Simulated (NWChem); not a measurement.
# N2 (nitrogen) at SVWN5/cc-pCVDZ

Aim: a structure relaxation of N2 (nitrogen). 

Program for the calculation: NWChem 7.3.0.

1 further run of the same task is left out (set aside as unsound or not needed).

### 1 The molecule

N2 has 2 atoms, charge 0, and is taken as a singlet. As SMILES, `N#N`. The shape is that of a PBE0-D4/def2-TZVP optimisation. The run starts from this shape.

Bond lengths: N1–N2 1.090 Å.

### 2 A structure relaxation at SVWN5/cc-pCVDZ

n2.xyz reads:

```xyz
2

N      0.465500    -0.150300     0.239800
N     -0.465500     0.150300    -0.239800
```

n2.nw reads:

```
start n2
memory stack 880 mb heap 220 mb global 1100 mb

geometry units angstroms
  load format xyz n2.xyz
end

basis spherical bse
  * library cc-pCVDZ
end

dft
  xc slater vwn_5
  mult 1
  grid fine
  convergence energy 1e-08
  maxiter 100
  mulliken
  noprint "final vectors analysis"
end

driver
  tight
  maxiter 40
end

task dft optimize
task dft frequencies
```

On the command line:

```bash
$ nwchem n2.nw > n2.out
```

**Question.** What will come out? Wanted: total energy at the end; dipole moment; bond length; harmonic wavenumber; zero-point energy; ideal-gas entropy at 298.15 K.

Answer, from the run:

At SVWN5/cc-pCVDZ:

```
                                                 quantity             value
                                  total energy at the end     -108.65264 Eh
                                            dipole moment            0.00 D
                                              bond length           1.109 Å
                                      harmonic wavenumber         2400 cm⁻¹
                                        zero-point energy       14.3 kJ/mol
ideal-gas entropy at 298.15 K (symmetry number 2 as used)  45.8 cal/(mol K)
```

**Reading.** At the final geometry: Bond lengths: N1–N2 1.109 Å. The one mode is real, so the shape is a minimum at this level. The optimisation took 4 steps and changed the energy by -0.029 eV. Experiment gives 1.098 Å for the bond length (Huber and Herzberg, Constants of Diatomic Molecules), so the computed value is 0.011 Å (1.0 %) too high. The measured harmonic wavenumber is 2359 cm⁻¹ (Huber and Herzberg, Constants of Diatomic Molecules); the computed value is 41 cm⁻¹ (1.7 %) too high.

**Sources of the measured values.**

Huber and Herzberg, Constants of Diatomic Molecules quotes, for the gas: bond length 1.09769 Å; harmonic wavenumber 2358.57 cm⁻¹.

Timing: the NWChem run behind this (2 atoms in its input) took 6.3 s of wall time on one thread of Intel Xeon 6975P-C (Granite Rapids). The host was shared with other jobs, which can slow a run.
